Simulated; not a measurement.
InAs (zinc blende, F-43m) is relaxed with PBE in a plane-wave PAW code. What lattice parameters of the conventional cell result?

a = 6.187 Å.

Is it a metal or does it have a gap at this level?

No gap at this level.

Measured, for comparison: gap (eV) 0.44 [E0, Γ; static lattice; as given in arXiv:2302.06325] against 0.00 (no spin–orbit coupling); a (Å) 6.047 [static lattice; 0 K; as given in Daniel Mejia-Rodriguez, S. B. Trickey, Physical review. B. (2018), arXiv:1807.09216] against 6.187. The calculation is for a static lattice.

The PBE relaxation kept the symmetry of its start. Spin–orbit coupling is left out wherever it is not named.

Potentials: the earlier of the program's two PAW sets.
